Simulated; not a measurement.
# The cluster Si4: a short trajectory

What does the cluster Si4 do in its first 10 fs with a Langevin thermostat, with the temperature set to 1000 K?

Program: an electronic-structure code, Gaussian basis. Level of theory: r2SCAN/6-31G*. These are calculated values, not measurements.

1 further run of the same task is left out (set aside as unsound or not needed).

### Step 1. The geometry

An earlier r2SCAN-D4 in a triple-zeta def2 set relaxation fixed the geometry.

4 atoms, charge 0, spin multiplicity 1.

Atoms are counted from 1 here; the program's logs count them from 0.

Bond lengths: Si1–Si2 2.313 Å, Si1–Si4 2.313 Å, Si2–Si3 2.313 Å, Si2–Si4 2.387 Å, Si3–Si4 2.313 Å. Angles: Si2–Si1–Si4 62.1°, Si1–Si2–Si3 117.9°, Si1–Si2–Si4 58.9°, Si3–Si2–Si4 58.9°, Si2–Si3–Si4 62.1°, Si1–Si4–Si2 58.9°, Si1–Si4–Si3 117.9°, Si2–Si4–Si3 58.9°.

### Step 2. Dynamics

in.yaml

```yaml
crystal:
  periodic: [false, false, false]
  atoms:
    - {symbol: Si, position_ang: [0.908290, 1.760813, -0.037061]}
    - {symbol: Si, position_ang: [-0.907349, 0.480832, 0.608121]}
    - {symbol: Si, position_ang: [-0.913707, -1.758202, 0.026852]}
    - {symbol: Si, position_ang: [0.912765, -0.483443, -0.597913]}
basis:
  gaussian: {orbitals: "6-31G*"}
hamiltonian: {xc: {name: r2SCAN}}
md: {timestep: 0.5 fs, n_steps: 20, ensemble: nvt_langevin, temperature: 1000, initial_velocities: maxwell_boltzmann, friction: 0.01, seed: 374}
scf: {omitted_lower_state_checks: [starts]}
```

Command:

```sh
> dft run in.yaml --threads 2 --pin off --events-out ev --progress --plain --max-ram 4352MiB
```

The program printed (excerpt; [...] marks lines left out):

```text
Functional definition: r2SCAN
  name "r2SCAN"
  cite "Furness, Kaplan, Ning, Perdew & Sun, J. Phys. Chem. Lett. 11, 8208 (2020) doi:10.1021/acs.jpclett.0c02405"
  cite "Furness, Kaplan, Ning, Perdew & Sun, J. Phys. Chem. Lett. 11, 9248 (2020) doi:10.1021/acs.jpclett.0c03077"
  parent r2scan
[...]
792 factors; their error is unknown
[...]
mean field -31503.24154954 eV, -1157.7227732814 hartree, gradient 2.0e-5 eV, S^2 0.000000; 0 other end points of the search recorded, 0 dependent functions left out
[...]
reference -31503.24155826 eV, -1157.7227736019 hartree; 28, 28 occupied and 48, 48 virtual orbitals, 792 factors
md step     0: t =     0.00 fs  T =   750.0 K  F+E_penalty+E_count = -31503.24154954 eV  E_kin = 0.387780 eV  (26 SCF iters)
[...]
md step     5: t =     2.50 fs  T =   893.4 K  F+E_penalty+E_count = -31503.23095923 eV  E_kin = 0.461935 eV  (32 SCF iters)
[...]
md step    10: t =     5.00 fs  T =   760.4 K  F+E_penalty+E_count = -31503.19627649 eV  E_kin = 0.393138 eV  (32 SCF iters)
[...]
md step    15: t =     7.50 fs  T =   938.6 K  F+E_penalty+E_count = -31503.14067583 eV  E_kin = 0.485293 eV  (32 SCF iters)
[...]
md step    19: t =     9.50 fs  T =   730.1 K  F+E_penalty+E_count = -31503.08284135 eV  E_kin = 0.377505 eV  (32 SCF iters)
[...]
md step    20: t =    10.00 fs  T =   700.2 K  F+E_penalty+E_count = -31503.06882747 eV  E_kin = 0.362055 eV  (14 SCF iters)
Total energy: -31503.06883625 eV, -1157.7164261851 hartree
Atom 0 at     0.873736     1.854022    -0.001409 Å, force     0.317083    -0.851758    -0.418668 eV/Å
Atom 1 at    -0.853015     0.514322     0.599482 Å, force    -0.727802    -1.068785     0.145910 eV/Å
Atom 2 at    -0.899096    -1.846107     0.027740 Å, force    -0.044647     1.010435     0.272133 eV/Å
Atom 3 at     0.876511    -0.525419    -0.650915 Å, force     0.455366     0.910108     0.000626 eV/Å
Dipole moment:    -0.013512    -0.002481     0.002897 e Å
Checks for a lower state left out: starts
```

Wall time 54 s (2 threads of Arm Neoverse V1, shared host).

### Step 3. The trajectory

Step by step, with energies from the first frame:

```
time (fs)  T (K)  potential (meV)  Si1–Si4 (Å)
      0.0    750              0.0        2.313
      0.5    839             -0.1        2.322
      1.0    856              0.9        2.331
      1.5    883              3.1        2.340
      2.0    956              6.3        2.348
      2.5    893             10.6        2.357
      3.0    880             15.8        2.365
      3.5    849             22.0        2.373
      4.0    850             29.0        2.381
      4.5    874             36.8        2.389
      5.0    760             45.3        2.397
      5.5    824             54.5        2.404
      6.0    743             64.7        2.411
      6.5    875             75.8        2.418
      7.0    890             87.8        2.426
      7.5    939            100.9        2.433
      8.0    923            115.0        2.440
      8.5    835            129.5        2.447
      9.0    817            144.3        2.454
      9.5    730            158.7        2.461
     10.0    700            172.7        2.466
```

Positions (Å) and forces (eV/Å) at 10.0 fs:

```xyz
4

Si    0.874    1.854   -0.001    0.317   -0.852   -0.419
Si   -0.853    0.514    0.599   -0.728   -1.069    0.146
Si   -0.899   -1.846    0.028   -0.045    1.010    0.272
Si    0.877   -0.525   -0.651    0.455    0.910    0.001
```

### Step 4. Outcome

| quantity | value |
| --- | --- |
| length | 20 steps of 0.5 fs |
| temperature, first and last frame | 750, 700 K |
| temperature, second half | mean 821 K, from 700 to 939 K |
| swing of the potential | 173 meV |
| range of Si1–Si4 | 2.313 to 2.466 Å |

**Reading.** The first value differs from the one set because the log counts other degrees of freedom than the draw of velocities did. Si1–Si4 swings most, by 0.15 Å; no bond breaks. A run of 10 fs gives no averages.
